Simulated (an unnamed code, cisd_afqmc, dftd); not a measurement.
Species: SiO, charge 0, singlet. SiO (oxosilicon, SMILES [O+]#[Si-]).
B3LYP-D3(BJ)/def2-TZVP minimum from the unnamed code:
```xyz
2

Si     0.0000     0.0000    -0.5502
O      0.0000     0.0000     0.9629
```
Charge 0, spin multiplicity 1.

Quantity: enthalpy of formation at 298 K (by atomisation, with harmonic B3LYP-D3(BJ) thermal terms and the atoms' measured values of the G2/97 table; no spin-orbit terms), in kcal/mol. UHF or UKS for unpaired electrons; spin-orbit terms are left out. Correlated methods leave the cores frozen. Rows without X2C or -DK are non-relativistic. AFQMC/CISD: phaseless, guided by CISD from CCSD amplitudes; bars are statistical, one sigma. Outlying blocks are dropped, and bars are widened where a walk drifts. Over all cases where full CI ran beside it in this data, AFQMC minus full CI had a median of +0.1 mEh and passed +0.4 mEh in a tenth of the cases. CBS(X,Y): correlation extrapolated as X^-3, Hartree-Fock from the larger set (Q,5: extrapolated as (X+1)exp(-9√X)). A bracket is a step between two methods taken in the basis named. The functionals are non-relativistic, so their misses hold any scalar relativity. Double hybrids freeze cores in their MP2 part. '+ core + X2C': CCSD(T) terms for core correlation (cc-pwCVTZ, 1s frozen past Ne) and scalar relativity (cc-pVTZ-DK). The T1 diagnostic of OSi ([O+]#[Si-], singlet) reaches 0.030 in the sets run.

Measured: -24.6 kcal/mol, -102.9 kJ/mol (G2/97 table in ASE (Curtiss et al.)); atomic spin-orbit terms, which the calculations lack, would raise the computed values.

| level | program | enthalpy of formation at 298 K (kcal/mol) | error against that value |
|---|---|---|---|
| PBE-D3(BJ)/def2-TZVPD | unnamed code + dftd3 | -28.5 | -3.9 |
| PBE-D4/def2-TZVPD | unnamed code + dftd4 | -28.6 | -4.0 |
| r2SCAN-D3(BJ)/def2-TZVPD | unnamed code + dftd3 | -19.9 | 4.7 |
| B3LYP-D3(BJ)/def2-TZVPD | unnamed code + dftd3 | -20.5 | 4.1 |
| B3LYP-D4/def2-TZVPD | unnamed code + dftd4 | -20.6 | 4.0 |
| CAM-B3LYP-D3(BJ)/def2-TZVPD | unnamed code + dftd3 | -20.9 | 3.7 |
| B2PLYP-D3(BJ)/def2-TZVPD | unnamed code + dftd3 | -23.0 | 1.6 |
| B2GP-PLYP-D3(BJ)/def2-TZVPD | unnamed code + dftd3 | -21.4 | 3.2 |
| CCSD/cc-pV(D+d)Z | unnamed code | 7.5 | 32.1 |
| CCSD(T)/cc-pV(D+d)Z | unnamed code | 1.5 | 26.1 |
| CCSD(T)/CBS(cc-pV(Q+d)Z,cc-pV(5+d)Z) + core + X2C | unnamed code | -24.7 | -0.1 |
| AFQMC/CISD/cc-pV(Q+d)Z | cisd_afqmc | -20.4 ± 0.2 | 4.2 |
| CCSD(T)/CBS(cc-pV(Q+d)Z,cc-pV(5+d)Z) + [AFQMC/CISD - CCSD(T)]/cc-pV(T+d)Z + core + X2C | unnamed code + cisd_afqmc | -25.0 ± 0.2 | -0.4 |
| CCSD(T)/CBS(cc-pV(Q+d)Z,cc-pV(5+d)Z) + [CCSDT(Q) - CCSD(T)]/cc-pV(Q+d)Z + core + X2C | unnamed code | -25.0 | -0.4 |
| CCSD(T)/CBS(cc-pV(Q+d)Z,cc-pV(5+d)Z) + [CCSDT(Q) - CCSD(T)]/cc-pV(Q+d)Z + [CCSDTQ - CCSDT(Q)]/cc-pV(D+d)Z + core + X2C | unnamed code | -24.8 | -0.2 |
